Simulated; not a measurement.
A calculation on zinc-blende CuCl returned lattice constant a 5.426 Å, formation enthalpy -0.530 eV/atom.

For reference: lattice constant a 5.409 Å (measured, low temperature, extrapolated to low temperature; as tabulated in arXiv:1206.3780); formation enthalpy -0.711 eV/atom (measured, 298 K, copied from a table, unchecked, no zero-point or thermal correction; as tabulated in the CRC Handbook).

**Question.** Which level of theory produced these numbers?
A) rVV10
B) PBE
C) PBE-D3(BJ)
D) PBEsol

**Answer.** A, rVV10

The others give: PBE-D3(BJ) 5.336 Å, -0.388 eV/atom; PBE 5.424 Å, -0.407 eV/atom; PBEsol 5.290 Å, -0.416 eV/atom.

Unless a cell is named, each level is at its own relaxed cell (PBE 19.95, PBE-D3(BJ) 18.99, PBEsol 18.50, rVV10 19.97 Å³/atom).

The program's density-functional and Hartree–Fock values are scalar-relativistic unless marked +SOC, with PAW data made under PBE.
